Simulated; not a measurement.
According to plane-wave PAW LDA, GeS in the orthorhombic phase (Pnma; Ge on 4c, S on 4c) relaxes to a = 10.193 Å, b = 3.642 Å, c = 4.090 Å. Ge has 3 nearest neighbours from 2.43 Å (trigonal pyramidal); S has 3 nearest neighbours from 2.43 Å (trigonal pyramidal). Its formation energy from the elements is -0.32 eV/atom, with no fitted shifts.

The Kohn–Sham gap is 0.70 eV (indirect). The screened hybrid HSE06 puts the gap at 1.24 eV. Gap from LDA with spin–orbit coupling: 0.69 eV. The electron mass is 0.070, 0.99, 3.9 mₑ (principal values). The hole mass is 0.20, 0.35, 0.88 mₑ (principal values).

An equation-of-state fit gives a bulk modulus of 423 kbar. The elastic constants imply a Debye temperature near 330 K. Bader charges are Ge +0.79, S -0.79 e.

Measured, for comparison: gap (eV) 1.65 [room temperature; as given in M. J. van Setten, M. Giantomassi, X. Gonze et al., Physical review. B. (2017), arXiv:1709.07349] against 0.70 (0.69 with spin–orbit coupling); HSE06 1.24. The calculation is for a static lattice.

The cell was relaxed with LDA under the symmetry of its start. A crystal of weakly bound layers computed without a dispersion correction: the cell and the soft elastic constants depend strongly on that. The references are the lowest solids computed at this level, not always the standard phases. Spin–orbit coupling is left out wherever it is not named.

Potentials: the later of the program's two PAW sets.
